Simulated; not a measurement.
Mg₂Sn (fluorite or antifluorite type, space group No. 225), a = 6.746 Å, b = 6.746 Å, c = 6.746 Å, α = 90.00°, β = 90.00°, γ = 90.00°; the cell used has 3 atoms.

Relaxed with PBEsol.

Task: Which orbitals make up the states near the Fermi level in PBEsol (plane waves, PAW)?

Result: Within 0.5 eV of the Fermi level: Sn 5p 49 %, Mg 3s 28 %, outside the projected shells 22 %. Projections are on Löwdin-orthogonalised atomic valence shells; empty p or d shells of many metals are not among them.

Task: Tabulate the density of states.

Result: States/eV per cell of 3 atoms, in 0.25 eV bins, energy from the Fermi level.

```
E (eV)  total  Sn 5p  Mg 3s  Sn 5s
------  -----  -----  -----  -----
-7.85    1.75   0.04   0.42   1.28
-7.60    1.98   0.03   0.29   1.65
-7.35    1.40   0.01   0.06   1.31
-7.10    0.00   0.00   0.00   0.00
-6.85    0.00   0.00   0.00   0.00
-6.60    0.00   0.00   0.00   0.00
-6.35    0.00   0.00   0.00   0.00
-6.10    0.00   0.00   0.00   0.00
-5.85    0.00   0.00   0.00   0.00
-5.60    0.00   0.00   0.00   0.00
-5.35    0.00   0.00   0.00   0.00
-5.10    0.00   0.00   0.00   0.00
-4.85    0.05   0.03   0.02   0.00
-4.60    0.58   0.38   0.19   0.01
-4.35    1.48   0.94   0.48   0.05
-4.10    2.33   1.48   0.70   0.12
-3.85    1.15   0.74   0.27   0.12
-3.60    1.05   0.68   0.24   0.10
-3.35    1.16   0.76   0.28   0.09
-3.10    1.16   0.77   0.27   0.08
-2.85    1.12   0.76   0.25   0.08
-2.60    1.17   0.84   0.22   0.07
-2.35    1.42   1.08   0.20   0.06
-2.10    1.82   1.48   0.17   0.05
-1.85    1.86   1.54   0.14   0.04
-1.60    1.72   1.44   0.11   0.04
-1.35    1.61   1.37   0.08   0.03
-1.10    1.53   1.33   0.05   0.02
-0.85    1.33   1.18   0.03   0.01
-0.60    0.77   0.69   0.02   0.01
-0.35    0.49   0.44   0.01   0.00
-0.10    0.22   0.19   0.02   0.00
0.15     0.22   0.01   0.15   0.00
0.40     0.56   0.03   0.27   0.01
0.65     0.76   0.06   0.32   0.01
0.90     1.08   0.09   0.44   0.04
1.15     1.57   0.16   0.65   0.08
1.40     2.05   0.23   0.81   0.12
1.65     1.89   0.21   0.65   0.11
1.90     1.31   0.15   0.37   0.06
2.15     1.77   0.18   0.33   0.05
2.40     2.58   0.25   0.46   0.09
2.65     1.76   0.19   0.32   0.03
2.90     2.02   0.20   0.31   0.04
3.15     1.76   0.18   0.28   0.04
3.40     1.73   0.19   0.28   0.04
3.65     1.57   0.17   0.25   0.03
3.90     1.70   0.17   0.24   0.02
4.15     1.86   0.16   0.22   0.03
4.40     1.81   0.14   0.21   0.02
4.65     1.92   0.16   0.22   0.02
```

Space group Fm-3m (fluorite or antifluorite type). The PBEsol relaxation kept the symmetry of its start. The measured gap is 0.36 eV (indirect, Γ–X; temperature not stated; as given in Byungki Ryu, Sungjin Park, Eun-Ae Choi et al., Journal of the Korean Physical Society (2019), arXiv:1905.06140), which this level misses. Scalar-relativistic: spin–orbit coupling is off unless named, which matters more the heavier the elements.

Potentials: the later of the program's two PAW sets.
